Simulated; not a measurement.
# CH4+ (doublet): one geometry, many settings at distance C1–H4 = 1.557 Å

What do other methods and options give for CH4+ (doublet) at this geometry, and how long do they take?

The runs use an electronic-structure code, Gaussian basis; the settings change from run to run.

19 further runs of the same task are left out: 16 that didn't finish, 3 set aside as unsound or not needed. Runs told in other sessions of the task aren't counted.

## Step 1: The geometry

The geometry derives from a PBE0/def2-TZVP stationary point (not a proven minimum). One bond is set to the value named and the two fragments are kept rigid.

5 atoms, charge 1, spin multiplicity 2.

Atoms are counted from 1 here; the program's logs count them from 0.

Bond lengths: C1–H2 1.120 Å, C1–H3 1.120 Å, C1–H5 1.120 Å. Angles: H2–C1–H3 96.2°, H2–C1–H5 141.6°, H3–C1–H5 96.2°.

As a file:

```xyz
5
CH4
C     0.00887   -0.01828    0.01844
H     0.37352    0.73171    0.76642
H    -0.36533   -0.76332    0.76665
H    -0.49457    1.01889   -1.02802
H     0.38064   -0.76945   -0.72483
```

## Step 2: HF (ROHF)/cc-pVDZ

in.yaml reads:

```yaml
crystal:
  periodic: [false, false, false]
  atoms:
    - {symbol: C, position_ang: [0.008873, -0.018280, 0.018443]}
    - {symbol: H, position_ang: [0.373523, 0.731712, 0.766423]}
    - {symbol: H, position_ang: [-0.365326, -0.763324, 0.766652]}
    - {symbol: H, position_ang: [-0.494573, 1.018886, -1.028017]}
    - {symbol: H, position_ang: [0.380643, -0.769452, -0.724833]}
basis:
  gaussian: {orbitals: cc-pVDZ, fitting: {mean_field: def2-universal-jkfit}}
total_charge: 1
magnetization: {spin_polarized: false, initial_magnetization: 1}
hamiltonian: {xc: hf}
output: {forces: true, orbitals: {seedname: orbitals}}
```

Run with:

```console
> dft run in.yaml --threads 1 --pin off --events-out ev --progress --plain --max-ram 2393MiB
```

What it wrote:

```text
Functional definition: HF
  name "HF"
  cite "Fock, Z. Phys. 61, 126 (1930) doi:10.1007/BF01340294"
  parent pbe
  exchange = exact_x
  correlation = 0
147 factors; integrals over basis functions are off by at most 4.7e-1 eV
mean field evaluation 1: about -1079.0357 eV, gradient 2.2e1 eV
mean field evaluation 2: about -1080.2995 eV, gradient 9.0e0 eV
mean field evaluation 4: about -1080.5581 eV, gradient 3.2e-1 eV
mean field evaluation 8: about -1080.5679 eV, gradient 1.7e-5 eV
mean field evaluation 16: about -1080.5588 eV, gradient 3.1e-1 eV
mean field evaluation 32: about -1078.2337 eV, gradient 1.8e1 eV
mean field -1080.56792346 eV, -39.7101387518 hartree, gradient 1.7e-5 eV, S^2 0.750000; 0 other end points of the search recorded, 0 dependent functions left out
the calculation of the forces begins
reference -1080.56792346 eV, -39.7101387518 hartree; 5, 4 occupied and 29, 30 virtual orbitals, 147 factors
Total energy: -1080.56792346 eV, -39.7101387518 hartree
Atom 0 at     0.008873    -0.018280     0.018443 Å, force    -0.206137     0.156529    -0.158554 eV/Å
Atom 1 at     0.373523     0.731712     0.766423 Å, force     0.107311     0.392179    -1.252940 eV/Å
Atom 2 at    -0.365326    -0.763324     0.766652 Å, force    -0.886851     0.502332    -0.509904 eV/Å
Atom 3 at    -0.494573     1.018886    -1.028017 Å, force     0.882439    -2.301859     2.321366 eV/Å
Atom 4 at     0.380643    -0.769452    -0.724833 Å, force     0.103238     1.250818    -0.399968 eV/Å
Dipole moment:    -0.097533     0.173471    -0.175089 e Å
```

It took 0.12 s on 1 thread of Arm Neoverse V1, shared host.

## Step 3: NEVPT4(SD)(1,6)/6-31G

in.yaml: that of step 2 with these lines changed.

```diff
@@ -9,6 +9,5 @@
 basis:
-  gaussian: {orbitals: cc-pVDZ, fitting: {mean_field: def2-universal-jkfit}}
+  gaussian: {orbitals: 6-31G, fitting: {mean_field: def2-universal-jkfit}}
 total_charge: 1
 magnetization: {spin_polarized: false, initial_magnetization: 1}
-hamiltonian: {xc: hf}
-output: {forces: true, orbitals: {seedname: orbitals}}
+correlation: {method: fic_nevpt4_sd, electrons: outside_noble_gas, active_space: {window: {electrons: 1, orbitals: 6}, states: [{multiplicity: 2, weights: [0.5, 1]}], root: 1}}
```

Same command.

What it wrote:

```text
Functional definition: HF
  name "HF"
  cite "Fock, Z. Phys. 61, 126 (1930) doi:10.1007/BF01340294"
  parent pbe
  exchange = exact_x
  correlation = 0
147 factors; integrals over basis functions are off by at most 1.2e-1 eV
mean field evaluation 1: about -1078.7357 eV, gradient 2.0e1 eV
mean field evaluation 2: about -1079.7270 eV, gradient 8.2e0 eV
mean field evaluation 4: about -1079.9332 eV, gradient 2.0e-1 eV
mean field evaluation 8: about -1079.9359 eV, gradient 2.2e-6 eV
mean field -1079.93587241 eV, -39.6869113041 hartree, gradient 2.2e-6 eV, S^2 0.750000; 0 other end points of the search recorded, 0 dependent functions left out
reference -1079.93587241 eV, -39.6869113041 hartree; 5, 4 occupied and 12, 13 virtual orbitals, 147 factors
state -1079.85953040 eV, -39.6841057870 hartree
state -1073.19278782 eV, -39.4391075161 hartree
state -1079.85953040 eV, -39.6841057870 hartree; corrected -1082.87061406 eV, -39.7947610707 hartree
state -1073.19278782 eV, -39.4391075161 hartree; corrected -1077.10574332 eV, -39.5829059784 hartree
WARN: 4 active orbitals are nearly empty or full. The corrections depend on them more than the energy does, and are more stable in an active space without them
Total energy: -1077.10574332 eV, -39.5829059784 hartree
```

Wall time 0.63 s (1 thread of Arm Neoverse V1, shared host).

From the report: 5 determinants; active occupations (of the averaged states) 0.67, 0.33, 0.00, 0.00, 0.00, 0.00. The report marks this result as in doubt.

## Step 4: NEVPT2(1,9)/6-31G

in.yaml reads:

```yaml
crystal:
  periodic: [false, false, false]
  atoms:
    - {symbol: C, position_ang: [0.008873, -0.018280, 0.018443]}
    - {symbol: H, position_ang: [0.373523, 0.731712, 0.766423]}
    - {symbol: H, position_ang: [-0.365326, -0.763324, 0.766652]}
    - {symbol: H, position_ang: [-0.494573, 1.018886, -1.028017]}
    - {symbol: H, position_ang: [0.380643, -0.769452, -0.724833]}
basis:
  gaussian: {orbitals: 6-31G}
total_charge: 1
magnetization: {spin_polarized: false, initial_magnetization: 1}
correlation: {method: sc_nevpt2, electrons: valence, active_space: {window: {electrons: 1, orbitals: 9}, states: [{multiplicity: 2, weights: [1, 0.5, 0.5, 1]}]}}
```

Launched as before.

What it wrote:

```text
Functional definition: HF
  name "HF"
  cite "Fock, Z. Phys. 61, 126 (1930) doi:10.1007/BF01340294"
  parent pbe
  exchange = exact_x
  correlation = 0
389 factors; integrals over basis functions are off by at most 1.6e-7 eV
mean field evaluation 1: about -1078.7387 eV, gradient 2.0e1 eV
mean field evaluation 2: about -1078.7366 eV, gradient 2.0e1 eV
mean field evaluation 4: about -1079.9274 eV, gradient 8.9e-1 eV
mean field evaluation 8: about -1079.9358 eV, gradient 1.0e-2 eV
mean field -1079.93585090 eV, -39.6869105137 hartree, gradient 1.7e-6 eV, S^2 0.750000; 0 other end points of the search recorded, 0 dependent functions left out
reference -1079.93585090 eV, -39.6869105137 hartree; 5, 4 occupied and 12, 13 virtual orbitals, 389 factors
state -1079.82238227 eV, -39.6827406184 hartree
state -1072.86497672 eV, -39.4270606804 hartree
state -1068.75885237 eV, -39.2761633937 hartree
state -1066.79088784 eV, -39.2038420314 hartree
state -1079.82238227 eV, -39.6827406184 hartree; corrected -1082.17975849 eV, -39.7693725967 hartree
state -1072.86497672 eV, -39.4270606804 hartree; corrected -1075.44964246 eV, -39.5220453946 hartree
state -1068.75885237 eV, -39.2761633937 hartree; corrected -1071.16380197 eV, -39.3645436613 hartree
state -1066.79088784 eV, -39.2038420314 hartree; corrected -1069.06589353 eV, -39.2874469485 hartree
WARN: 5 active orbitals are nearly empty or full. The corrections depend on them more than the energy does, and are more stable in an active space without them
Total energy: -1074.85079141 eV, -39.5000380244 hartree
```

It took 0.6 s on 1 thread of Arm Neoverse V1, shared host.

From the report: 7 determinants; active occupations (of the averaged states) 0.33, 0.33, 0.17, 0.17, 0.00, 0.00, 0.00, 0.00, 0.00. The report marks this result as in doubt.

## Step 5: BCCD on UHF/def2-SVP

in.yaml reads:

```yaml
crystal:
  periodic: [false, false, false]
  atoms:
    - {symbol: C, position_ang: [0.008873, -0.018280, 0.018443]}
    - {symbol: H, position_ang: [0.373523, 0.731712, 0.766423]}
    - {symbol: H, position_ang: [-0.365326, -0.763324, 0.766652]}
    - {symbol: H, position_ang: [-0.494573, 1.018886, -1.028017]}
    - {symbol: H, position_ang: [0.380643, -0.769452, -0.724833]}
basis:
  gaussian: {orbitals: def2-SVP, point_charges: [{charge: 1.00, position_ang: [4.864, -0.022, 0.187]}]}
total_charge: 1
magnetization: {spin_polarized: true, initial_magnetization: 1}
correlation: {method: bccd, electrons: all}
```

Same command.

What it wrote:

```text
Functional definition: HF
  name "HF"
  cite "Fock, Z. Phys. 61, 126 (1930) doi:10.1007/BF01340294"
  parent pbe
  exchange = exact_x
  correlation = 0
357 factors; integrals over basis functions are off by at most 8.7e-4 eV
mean field evaluation 1: about -1075.3169 eV, gradient 1.7e1 eV
mean field evaluation 2: about -1075.3169 eV, gradient 1.7e1 eV
mean field evaluation 4: about -1076.9466 eV, gradient 1.5e0 eV
mean field evaluation 8: about -1077.0552 eV, gradient 2.4e-1 eV
mean field evaluation 16: about -1076.9466 eV, gradient 1.5e0 eV
mean field evaluation 32: about -1073.9699 eV, gradient 1.3e-2 eV
mean field -1077.05921399 eV, -39.5811960571 hartree, gradient 1.7e-6 eV, S^2 0.787826; 1 other end points of the search recorded, 0 dependent functions left out
determinant -1077.05921399 eV, -39.5811960571 hartree, with singles and doubles -1081.44572107 eV, -39.7423972190 hartree
determinant -1073.96986790 eV, -39.4676646822 hartree, with singles and doubles -1078.43964283 eV, -39.6319258814 hartree
reference -1077.05921399 eV, -39.5811960571 hartree; 5, 4 occupied and 29, 30 virtual orbitals, 357 factors
second order -3.65183675 eV of doubles, -0.00000000 eV of singles
cycle   1  -4.36599741 eV  change   -2.0e-1 eV  update   2.0e-2
cycle   2  -4.36922794 eV  change   -3.2e-3 eV  update   7.3e-3
cycle   3  -4.37024887 eV  change   -1.0e-3 eV  update   4.9e-3
cycle   4  -4.37084574 eV  change   -6.0e-4 eV  update   3.2e-3
cycle   5  -4.37105556 eV  change   -2.1e-4 eV  update   1.7e-3
cycle   6  -4.37118944 eV  change   -1.3e-4 eV  update   7.6e-4
cycle   7  -4.37130751 eV  change   -1.2e-4 eV  update   3.0e-4
cycle   8  -4.37127047 eV  change    3.7e-5 eV  update   1.1e-4
cycle   9  -4.37122453 eV  change    4.6e-5 eV  update   4.6e-5
cycle  10  -4.37121426 eV  change    1.0e-5 eV  update   1.6e-5
cycle  11  -4.37120873 eV  change    5.5e-6 eV  update   5.3e-6
Total energy: -1081.43042272 eV, -39.7418350151 hartree
```

Wall time 0.75 s (1 thread of Arm Neoverse V1, shared host).

From the report: ⟨S²⟩ of the determinant 0.788 (pure doublet: 0.75); correlation -4.3712 eV; largest double amplitude 0.06.

## Step 6: CCSDT(Q)/B/6-31G

in.yaml: that of step 5 with these lines changed.

```diff
@@ -9,5 +9,7 @@
 basis:
-  gaussian: {orbitals: def2-SVP, point_charges: [{charge: 1.00, position_ang: [4.864, -0.022, 0.187]}]}
+  gaussian: {orbitals: 6-31G, point_charges: [{charge: 0.50, position_ang: [4.123, -0.287, -0.375]}]}
 total_charge: 1
 magnetization: {spin_polarized: true, initial_magnetization: 1}
-correlation: {method: bccd, electrons: all}
+hamiltonian: {xc: {name: r2SCAN}}
+correlation: {method: ccsdt_q_b, electrons: outside_noble_gas}
+output: {forces: true}
```

Same command.

What it wrote:

```text
Functional definition: r2SCAN
  name "r2SCAN"
  cite "Furness, Kaplan, Ning, Perdew & Sun, J. Phys. Chem. Lett. 11, 8208 (2020) doi:10.1021/acs.jpclett.0c02405"
  cite "Furness, Kaplan, Ning, Perdew & Sun, J. Phys. Chem. Lett. 11, 9248 (2020) doi:10.1021/acs.jpclett.0c03077"
  parent r2scan
  parameter k0 = 0.174
  parameter k1 = 0.065
  parameter a1 = 4.9479
  exchange = r2scan_x(k0 = k0, k1 = k1, a1 = a1)
  correlation = r2scan_c
389 factors; integrals over basis functions are off by at most 8.8e-8 eV
mean field evaluation 1: about -1079.0748 eV, gradient 3.4e1 eV
mean field evaluation 2: about -1079.0678 eV, gradient 3.4e1 eV
mean field evaluation 4: about -1085.7514 eV, gradient 3.9e0 eV
mean field evaluation 8: about -1085.9538 eV, gradient 9.7e-2 eV
mean field evaluation 16: about -1085.9542 eV, gradient 2.3e-5 eV
mean field -1085.95418551 eV, -39.9080802314 hartree, gradient 3.6e-6 eV, S^2 0.757586; 0 other end points of the search recorded, 0 dependent functions left out
1 core orbitals not correlated: weight in the atoms' cores, before any rotation towards them, 1.000 or more for the frozen orbitals, at most 0.000 for the correlated occupied ones
reference -1078.28221728 eV, -39.6261405990 hartree; 4, 3 occupied and 12, 13 virtual orbitals, 389 factors
second order -2.39203707 eV of doubles, -0.06976280 eV of singles
cycle   1  -2.81927737 eV  change   -3.6e-1 eV  update   5.0e-2
cycle   2  -3.05681829 eV  change   -2.4e-1 eV  update   2.4e-2
cycle   3  -3.07405406 eV  change   -1.7e-2 eV  update   8.3e-3
cycle   4  -3.07702075 eV  change   -3.0e-3 eV  update   4.1e-3
cycle   5  -3.07792783 eV  change   -9.1e-4 eV  update   1.8e-3
cycle   6  -3.07808629 eV  change   -1.6e-4 eV  update   7.8e-4
cycle   7  -3.07833133 eV  change   -2.5e-4 eV  update   2.8e-4
cycle   8  -3.07828017 eV  change    5.1e-5 eV  update   7.3e-5
cycle   9  -3.07826124 eV  change    1.9e-5 eV  update   3.3e-5
cycle  10  -3.07827603 eV  change   -1.5e-5 eV  update   1.5e-5
cycle  11  -3.07828153 eV  change   -5.5e-6 eV  update   9.1e-6
cycle  12  -3.07827459 eV  change    6.9e-6 eV  update   4.7e-6
cycle  13  -3.07826974 eV  change    4.9e-6 eV  update   2.5e-6
cycle  14  -3.07827043 eV  change   -6.9e-7 eV  update   1.3e-6
cycle  15  -3.07827151 eV  change   -1.1e-6 eV  update   5.6e-7
cycle  16  -3.07827154 eV  change   -2.1e-8 eV  update   1.8e-7
perturbative correction -0.00351709 eV, -0.0001292506 hartree
the calculation of the forces begins
Total energy: -1081.36400590 eV, -39.7393942419 hartree
Atom 0 at     0.008873    -0.018280     0.018443 Å, force    -0.428666     0.710818    -0.758369 eV/Å
Atom 1 at     0.373523     0.731712     0.766423 Å, force     0.059830     0.594093    -0.737296 eV/Å
Atom 2 at    -0.365326    -0.763324     0.766652 Å, force    -0.860591    -0.005520     0.019769 eV/Å
Atom 3 at    -0.494573     1.018886    -1.028017 Å, force     0.838410    -2.034182     2.071521 eV/Å
Atom 4 at     0.380643    -0.769452    -0.724833 Å, force     0.033498     0.756592    -0.568506 eV/Å
Dipole moment:    -0.101394     0.121961    -0.113661 e Å
```

It took 9 s on 1 thread of Arm Neoverse V1, shared host.

From the report: ⟨S²⟩ of the determinant 0.758 (pure doublet: 0.75); correlation -3.0818 eV; T1 0.012; largest double amplitude 0.08. The orbitals are Kohn-Sham ones, so correlation energy and T1 don't compare with those on Hartree-Fock orbitals.

## Step 7: The runs in one table

 † marks a result that the program doubts.

```tsv
level	correlated	functions	energy (eV)	time
HF (ROHF)/cc-pVDZ		34	-1080.5679	0.12 s
NEVPT4(SD)(1,6)/6-31G (excited root 1 of an average) †	outside noble gas	17	-1077.1057	0.63 s
NEVPT2(1,9)/6-31G (mean of several states) †	valence	17	-1074.8508	0.6 s
BCCD on UHF/def2-SVP (beside a point charge)	all	34	-1081.4304	0.75 s
CCSDT(Q)/B/6-31G (beside a point charge, on r2SCAN orbitals)	outside noble gas	17	-1081.3640	9 s
```

## Step 8: Results

| quantity | value |
| --- | --- |
| runs | 5 |
| quickest | HF (ROHF)/cc-pVDZ, 0.12 s |
| slowest | CCSDT(Q)/B/6-31G (beside a point charge, on r2SCAN orbitals), 9 s |

In words: Total energies in different bases, with other cores or another treatment of relativity can't be set against each other. CCSDT(Q)/B/6-31G (beside a point charge, on r2SCAN orbitals) took 75 times as long as HF (ROHF)/cc-pVDZ; the jobs differ in more than the method.
